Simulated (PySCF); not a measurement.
# AlHF (SMILES [F][AlH]): U-r2SCAN0-D4/6-311G(d,p) (density fitting with def2-universal-jkfit)

What is the energy change on altering one bond length of AlHF at U-r2SCAN0-D4/6-311G** (density fitting with def2-universal-jkfit)? 

The results are computed with PySCF 2.14.0.

11 further runs of the same task are left out: 1 for a faulty analytic Hessian, 1 that didn't finish, 9 set aside as unsound or not needed.

### Step 1. The molecule

AlHF: 3 atoms, total charge 0, spin state doublet. SMILES: `[F][AlH]`. Geometry: relaxed at PBE0-D4/def2-TZVP.

Bond lengths: F1–Al2 1.656 Å, Al2–H3 1.607 Å. Angles: F1–Al2–H3 115.5°.

### Step 2. A stability test at U-r2SCAN0-D4/6-311G(d,p) (density fitting with def2-universal-jkfit)

The input, calc.py:

```python
from pyscf import gto, dft

molecule = gto.Mole()
molecule.atom = 'F 0.907100 0.893200 0.585600; Al -0.432500 0.318000 -0.199500; H -0.485400 -1.276100 -0.399300'
molecule.basis = '6-311g**'
molecule.symmetry = True
molecule.spin = 1
molecule.max_memory = 1860
molecule.verbose = 4
molecule.build()

ks = dft.UKS(molecule, xc='r2scan0')
ks = ks.density_fit(auxbasis='def2-universal-jkfit')
ks.max_cycle = 100
ks.disp = 'd4'
ks.kernel()

energy = ks.e_tot
print('E(%s) = %.9f' % ('R2SCAN0', energy))
mo_i, mo_e, stable_i, stable_e = ks.stability(internal=True, external=True, return_status=True)
print('stable: internal', stable_i, 'external', stable_e)
```

Started as:

```
$ OMP_NUM_THREADS=1 python calc.py
```

The program printed:

```text
PySCF version 2.14.0

[INPUT] num. atoms = 3
[INPUT] num. electrons = 23
[INPUT] charge = 0
[INPUT] spin (= nelec alpha-beta = 2S) = 1
[INPUT] symmetry True subgroup None
[INPUT] Mole.unit = angstrom
[INPUT] Symbol           X                Y                Z      unit          X                Y                Z       unit  Magmom
[INPUT]  1 F      0.907100000000   0.893200000000   0.585600000000 AA    1.714170567593   1.687903374462   1.106623618545 Bohr   0.0
[INPUT]  2 Al    -0.432500000000   0.318000000000  -0.199500000000 AA   -0.817306548874   0.600932907612  -0.377000361851 Bohr   0.0
[INPUT]  3 H     -0.485400000000  -1.276100000000  -0.399300000000 AA   -0.917273060864  -2.411479507557  -0.754567641539 Bohr   0.0

nuclear repulsion = 43.3969465141513
point group symmetry = Cs
symmetry origin: [0.16892508 0.89529472 0.18713218]
symmetry axis x: [ 0.45036956 -0.88038845  0.14860498]
symmetry axis y: [0.75725437 0.46482375 0.45880791]
symmetry axis z: [ 0.47300431  0.09410135 -0.87602047]
num. orbitals of irrep A' = 37
num. orbitals of irrep A" = 13
number of shells = 24
number of NR pGTOs = 84
number of NR cGTOs = 50
basis = 6-311g**
ecp = {}

******** <class 'pyscf.df.df_jk.DFSymAdaptedUKS'> ********
method = DFSymAdaptedUKS
initial guess = minao
damping factor = 0
level_shift factor = 0
DIIS = <class 'pyscf.scf.diis.CDIIS'>
diis_start_cycle = 1
diis_space = 8
diis_damp = 0
SCF conv_tol = 1e-09
SCF conv_tol_grad = None
SCF max_cycles = 100
direct_scf = False
number electrons alpha = 12  beta = 11
XC library pyscf.dft.libxc version 7.0.0
    S. Lehtola, C. Steigemann, M. J.T. Oliveira, and M. A.L. Marques.,  SoftwareX 7, 1–5 (2018)
XC functionals = r2scan0
radial grids:
    Treutler-Ahlrichs [JCP 102, 346 (1995); DOI:10.1063/1.469408] (M4) radial grids

becke partition: Becke, JCP 88, 2547 (1988); DOI:10.1063/1.454033
pruning grids: <function nwchem_prune>
grids dens level: 3
symmetrized grids: True
atomic radii adjust function: <function treutler_atomic_radii_adjust>
small_rho_cutoff = 0
Freeze 0 electrons in irreps []
    23 free electrons in irreps A' A"
Set gradient conv threshold to 3.16228e-05
tot grids = 43256
******** <class 'pyscf.df.df.DF'> ********
auxbasis = def2-universal-jkfit
Calc dispersion correction with DFTD4.
Parameters: xc=r2scan0, atm=True
init E= -342.714666617325
alpha HOMO (A') = -0.160470602867875  LUMO (A") = -0.0616564208316341
beta  HOMO (A') = -0.397340860971703  LUMO (A') = -0.160470602867889

WARN: HOMO -0.160470602867875 >= LUMO -0.160470602867889

WARN: alpha-A' HOMO -0.160470602867875 > system LUMO -0.160470602867889

WARN: beta-A' LUMO -0.160470602867889 < system HOMO -0.160470602867875

cycle= 1 E= -342.759606887854  delta_E= -0.0449  |g|= 0.447  |ddm|= 1.05
alpha HOMO (A') = -0.213824929082421  LUMO (A") = -0.0629841381406164
beta  HOMO (A') = -0.25852101595052  LUMO (A') = -0.102653476867275
  HOMO = -0.213824929082  LUMO = -0.102653476867  gap/eV = 3.02513
cycle= 2 E= -342.622157868304  delta_E= 0.137  |g|= 0.804  |ddm|= 0.687
alpha HOMO (A') = -0.231914969566077  LUMO (A") = -0.0659099791047542
beta  HOMO (A') = -0.360131390069327  LUMO (A') = -0.0955845721801865
  HOMO = -0.231914969566  LUMO = -0.0955845721802  gap/eV = 3.70974
cycle= 3 E= -342.832373754022  delta_E= -0.21  |g|= 0.0233  |ddm|= 0.436
alpha HOMO (A') = -0.231070010258854  LUMO (A") = -0.0584377265504372
beta  HOMO (A') = -0.361830108732519  LUMO (A') = -0.087410937645231
  HOMO = -0.231070010259  LUMO = -0.0874109376452  gap/eV = 3.90916
cycle= 4 E= -342.832772436383  delta_E= -0.000399  |g|= 0.00864  |ddm|= 0.0401
alpha HOMO (A') = -0.231802342614031  LUMO (A") = -0.0582899139023585
beta  HOMO (A') = -0.360004963171967  LUMO (A') = -0.0867896985747123
  HOMO = -0.231802342614  LUMO = -0.0867896985747  gap/eV = 3.94600
cycle= 5 E= -342.832809823674  delta_E= -3.74e-05  |g|= 0.00133  |ddm|= 0.0145
alpha HOMO (A') = -0.231722252560459  LUMO (A") = -0.0579010591563911
beta  HOMO (A') = -0.359685104233947  LUMO (A') = -0.086313051421385
  HOMO = -0.23172225256  LUMO = -0.0863130514214  gap/eV = 3.95679
cycle= 6 E= -342.832812319973  delta_E= -2.5e-06  |g|= 0.000421  |ddm|= 0.00433
alpha HOMO (A') = -0.231730841505914  LUMO (A") = -0.0578316668932395
beta  HOMO (A') = -0.359781609160294  LUMO (A') = -0.0862695974167522
  HOMO = -0.231730841506  LUMO = -0.0862695974168  gap/eV = 3.95820
cycle= 7 E= -342.832812488162  delta_E= -1.68e-07  |g|= 9.34e-05  |ddm|= 0.000812
alpha HOMO (A') = -0.231736671887013  LUMO (A") = -0.0578301970247477
beta  HOMO (A') = -0.359743166220753  LUMO (A') = -0.086268853232319
  HOMO = -0.231736671887  LUMO = -0.0862688532323  gap/eV = 3.95838
cycle= 8 E= -342.83281250136  delta_E= -1.32e-08  |g|= 3.24e-05  |ddm|= 0.000232
alpha HOMO (A') = -0.231732437265315  LUMO (A") = -0.0578276670182269
beta  HOMO (A') = -0.359744754170251  LUMO (A') = -0.0862669673887453
  HOMO = -0.231732437265  LUMO = -0.0862669673887  gap/eV = 3.95832
cycle= 9 E= -342.832812502786  delta_E= -1.43e-09  |g|= 6.5e-06  |ddm|= 6.3e-05
alpha HOMO (A') = -0.231732842986304  LUMO (A") = -0.0578284931295858
beta  HOMO (A') = -0.35974514533892  LUMO (A') = -0.0862680899003649
  HOMO = -0.231732842986  LUMO = -0.0862680899004  gap/eV = 3.95830
cycle= 10 E= -342.832812502848  delta_E= -6.18e-11  |g|= 2e-06  |ddm|= 1.33e-05
alpha HOMO (A') = -0.231732886091365  LUMO (A") = -0.0578286391659102
beta  HOMO (A') = -0.359745163155608  LUMO (A') = -0.0862682445289522
  HOMO = -0.231732886091  LUMO = -0.086268244529  gap/eV = 3.95829
Extra cycle  E= -342.832812502853  delta_E= -5.12e-12  |g|= 1.69e-06  |ddm|= 3.72e-06
converged SCF energy = -342.832812502853  <S^2> = 0.75515476  2S+1 = 2.0051481
E(R2SCAN0) = -342.832812503
uhf_internal: lowest eigs of H = [0.35410597 0.37554463 0.49909634]
<class 'pyscf.df.df_jk.DFSymAdaptedUKS'> wavefunction is stable in the internal stability analysis
uhf_real2complex: lowest eigs of H = [0.20193347 0.21276956 0.25897473]
<class 'pyscf.df.df_jk.DFSymAdaptedUKS'> wavefunction is stable in the real -> complex stability analysis
uhf_external: lowest eigs of H = [0.00833895 0.14001753 0.17408262]
<class 'pyscf.df.df_jk.DFSymAdaptedUKS'> wavefunction is stable in the UHF/UKS -> GHF/GKS stability analysis
stable: internal True external True
```

It took 47 s on 1 thread of Arm Neoverse V1, shared host; peak memory 0.34 GiB.

### Step 3. The distorted shape at the same level

The input, input.py:

```python
from pyscf import gto, dft

mol = gto.Mole()
mol.atom = 'F 0.960000 2.487300 0.785400; Al -0.379600 1.912100 0.000300; H -0.485400 -1.276100 -0.399300'
mol.basis = '6-311g**'
mol.symmetry = True
mol.spin = 1
mol.verbose = 4
mol.max_memory = 1860
mol.build()

mf = dft.UKS(mol)
mf.xc = 'r2scan0'
mf = mf.density_fit(auxbasis='def2-universal-jkfit')
mf.disp = 'd4'
mf.max_cycle = 100
mf.kernel()

energy = mf.e_tot
print('E = %.10f Eh' % energy)
mo_i, mo_e, stable_i, stable_e = mf.stability(internal=True, external=True, return_status=True)
print('stable: internal', stable_i, 'external', stable_e)
```

Started as:

```
$ OMP_NUM_THREADS=1 python input.py
```

The program printed:

```text
PySCF version 2.14.0

[INPUT] num. atoms = 3
[INPUT] num. electrons = 23
[INPUT] charge = 0
[INPUT] spin (= nelec alpha-beta = 2S) = 1
[INPUT] symmetry True subgroup None
[INPUT] Mole.unit = angstrom
[INPUT] Symbol           X                Y                Z      unit          X                Y                Z       unit  Magmom
[INPUT]  1 F      0.960000000000   2.487300000000   0.785400000000 AA    1.814137079582   4.700315789631   1.484190898233 Bohr   0.0
[INPUT]  2 Al    -0.379600000000   1.912100000000   0.000300000000 AA   -0.717340036885   3.613345322781   0.000566917837 Bohr   0.0
[INPUT]  3 H     -0.485400000000  -1.276100000000  -0.399300000000 AA   -0.917273060864  -2.411479507557  -0.754567641539 Bohr   0.0

nuclear repulsion = 40.6646812329901
point group symmetry = Cs
symmetry origin: [0.26454523 3.77673269 0.54828349]
symmetry axis x: [ 0.64376493 -0.71573753  0.27071481]
symmetry axis y: [-0.60152609 -0.69200053 -0.39912608]
symmetry axis z: [-0.47300431 -0.09410135  0.87602047]
num. orbitals of irrep A' = 37
num. orbitals of irrep A" = 13
number of shells = 24
number of NR pGTOs = 84
number of NR cGTOs = 50
basis = 6-311g**
ecp = {}

******** <class 'pyscf.df.df_jk.DFSymAdaptedUKS'> ********
method = DFSymAdaptedUKS
initial guess = minao
damping factor = 0
level_shift factor = 0
DIIS = <class 'pyscf.scf.diis.CDIIS'>
diis_start_cycle = 1
diis_space = 8
diis_damp = 0
SCF conv_tol = 1e-09
SCF conv_tol_grad = None
SCF max_cycles = 100
direct_scf = False
number electrons alpha = 12  beta = 11
XC library pyscf.dft.libxc version 7.0.0
    S. Lehtola, C. Steigemann, M. J.T. Oliveira, and M. A.L. Marques.,  SoftwareX 7, 1–5 (2018)
XC functionals = r2scan0
radial grids:
    Treutler-Ahlrichs [JCP 102, 346 (1995); DOI:10.1063/1.469408] (M4) radial grids

becke partition: Becke, JCP 88, 2547 (1988); DOI:10.1063/1.454033
pruning grids: <function nwchem_prune>
grids dens level: 3
symmetrized grids: True
atomic radii adjust function: <function treutler_atomic_radii_adjust>
small_rho_cutoff = 0
Freeze 0 electrons in irreps []
    23 free electrons in irreps A' A"
Set gradient conv threshold to 3.16228e-05
tot grids = 43256
******** <class 'pyscf.df.df.DF'> ********
auxbasis = def2-universal-jkfit
Calc dispersion correction with DFTD4.
Parameters: xc=r2scan0, atm=True
init E= -342.603311259203
alpha HOMO (A') = -0.20163300822059  LUMO (A") = -0.0551780925603973
beta  HOMO (A') = -0.264581105720403  LUMO (A') = -0.201633008220597

WARN: HOMO -0.20163300822059 >= LUMO -0.201633008220597

WARN: alpha-A' HOMO -0.20163300822059 > system LUMO -0.201633008220597

WARN: beta-A' LUMO -0.201633008220597 < system HOMO -0.20163300822059

cycle= 1 E= -342.688072709241  delta_E= -0.0848  |g|= 0.455  |ddm|= 0.797
alpha HOMO (A') = -0.253053623949236  LUMO (A") = -0.0575261041202486
beta  HOMO (A') = -0.251368012792554  LUMO (A') = -0.122823198843676
  HOMO = -0.251368012793  LUMO = -0.122823198844  gap/eV = 3.49788
cycle= 2 E= -342.50857758824  delta_E= 0.179  |g|= 0.884  |ddm|= 0.679
alpha HOMO (A') = -0.27639828656546  LUMO (A") = -0.0585869069352078
beta  HOMO (A') = -0.273880040645395  LUMO (A') = -0.117416798349801
  HOMO = -0.273880040645  LUMO = -0.11741679835  gap/eV = 4.25758
cycle= 3 E= -342.770652549075  delta_E= -0.262  |g|= 0.0269  |ddm|= 0.419
alpha HOMO (A') = -0.265356320061628  LUMO (A") = -0.0462789530734273
beta  HOMO (A') = -0.268607077734785  LUMO (A') = -0.115509804844336
  HOMO = -0.265356320062  LUMO = -0.115509804844  gap/eV = 4.07753
cycle= 4 E= -342.771385975471  delta_E= -0.000733  |g|= 0.00967  |ddm|= 0.053
alpha HOMO (A') = -0.266351805858342  LUMO (A") = -0.0470089771298898
beta  HOMO (A') = -0.269501918493418  LUMO (A') = -0.110583751744898
  HOMO = -0.266351805858  LUMO = -0.110583751745  gap/eV = 4.23866
cycle= 5 E= -342.771467908639  delta_E= -8.19e-05  |g|= 0.00249  |ddm|= 0.0151
alpha HOMO (A') = -0.265849444523631  LUMO (A") = -0.0466707190239006
beta  HOMO (A') = -0.269477034614582  LUMO (A') = -0.10860909974943
  HOMO = -0.265849444524  LUMO = -0.108609099749  gap/eV = 4.27873
cycle= 6 E= -342.771485079865  delta_E= -1.72e-05  |g|= 0.00105  |ddm|= 0.00783
alpha HOMO (A') = -0.265583995491497  LUMO (A") = -0.0464133274287448
beta  HOMO (A') = -0.269441185850084  LUMO (A') = -0.108055070593331
  HOMO = -0.265583995491  LUMO = -0.108055070593  gap/eV = 4.28658
cycle= 7 E= -342.771491225809  delta_E= -6.15e-06  |g|= 0.000523  |ddm|= 0.00556
alpha HOMO (A') = -0.265726172446193  LUMO (A") = -0.0465101393031127
beta  HOMO (A') = -0.269571011644935  LUMO (A') = -0.10799184348415
  HOMO = -0.265726172446  LUMO = -0.107991843484  gap/eV = 4.29217
cycle= 8 E= -342.771493533854  delta_E= -2.31e-06  |g|= 0.000283  |ddm|= 0.00356
alpha HOMO (A') = -0.265833619239231  LUMO (A") = -0.0465555087660618
beta  HOMO (A') = -0.269613511143817  LUMO (A') = -0.108014355220035
  HOMO = -0.265833619239  LUMO = -0.10801435522  gap/eV = 4.29448
cycle= 9 E= -342.771494444643  delta_E= -9.11e-07  |g|= 7.28e-05  |ddm|= 0.00337
alpha HOMO (A') = -0.265853725251169  LUMO (A") = -0.0465568917410462
beta  HOMO (A') = -0.26961512367334  LUMO (A') = -0.108030310024851
  HOMO = -0.265853725251  LUMO = -0.108030310025  gap/eV = 4.29459
cycle= 10 E= -342.771494474474  delta_E= -2.98e-08  |g|= 2.1e-05  |ddm|= 0.000623
alpha HOMO (A') = -0.265867383904087  LUMO (A") = -0.0465627993722695
beta  HOMO (A') = -0.269616637262345  LUMO (A') = -0.108028658869863
  HOMO = -0.265867383904  LUMO = -0.10802865887  gap/eV = 4.29501
cycle= 11 E= -342.771494475625  delta_E= -1.15e-09  |g|= 7.3e-06  |ddm|= 0.00015
alpha HOMO (A') = -0.265865432575268  LUMO (A") = -0.0465604390158258
beta  HOMO (A') = -0.269614851902588  LUMO (A') = -0.108028209217522
  HOMO = -0.265865432575  LUMO = -0.108028209218  gap/eV = 4.29497
cycle= 12 E= -342.771494475684  delta_E= -5.89e-11  |g|= 1.66e-06  |ddm|= 2.24e-05
alpha HOMO (A') = -0.2658655301043  LUMO (A") = -0.0465604411327867
beta  HOMO (A') = -0.269614657476495  LUMO (A') = -0.108027726907501
  HOMO = -0.265865530104  LUMO = -0.108027726908  gap/eV = 4.29499
Extra cycle  E= -342.771494475685  delta_E= -6.82e-13  |g|= 2.17e-06  |ddm|= 4.6e-06
converged SCF energy = -342.771494475685  <S^2> = 0.76725271  2S+1 = 2.0171789
E = -342.7714944757 Eh
uhf_internal: lowest eigs of H = [0.12153748 0.28077952 0.33507232]
<class 'pyscf.df.df_jk.DFSymAdaptedUKS'> wavefunction is stable in the internal stability analysis
uhf_real2complex: lowest eigs of H = [0.11558002 0.17196705 0.19862481]
<class 'pyscf.df.df_jk.DFSymAdaptedUKS'> wavefunction is stable in the real -> complex stability analysis
uhf_external: lowest eigs of H = [-0.03155158  0.03651422  0.12869578]
<class 'pyscf.df.df_jk.DFSymAdaptedUKS'> wavefunction has an UHF/UKS -> GHF/GKS instability
stable: internal True external False
```

Run time: 50 s. Hardware: 1 thread of Arm Neoverse V1, shared host; peak memory 0.34 GiB.

### Step 4. What came out

At U-r2SCAN0-D4/6-311G** (density fitting with def2-universal-jkfit):

```
                                                          quantity          value
                                         first shape: total energy  -342.83281 Eh
                                        first shape: dipole moment         1.77 D
                   first shape: HOMO energy (highest over α and β)       -6.31 eV
                    first shape: LUMO energy (lowest over α and β)       -2.35 eV
                                    first shape: dispersion energy   -0.64 kJ/mol
                                                 first shape: ⟨S²⟩          0.755
                                     distorted shape: total energy  -342.77149 Eh
                                    distorted shape: dipole moment         1.19 D
               distorted shape: HOMO energy (highest over α and β)       -7.23 eV
                distorted shape: LUMO energy (lowest over α and β)       -2.94 eV
                                distorted shape: dispersion energy   -0.92 kJ/mol
                                             distorted shape: ⟨S²⟩          0.767
energy change with the Al2–H3 bond stretched from 1.607 to 3.215 Å       1.669 eV
```

With the Al2–H3 bond stretched from 1.607 to 3.215 Å the energy rises by 1.67 eV (38 kcal/mol). The first shape isn't relaxed at this level, so the change isn't measured from a minimum.
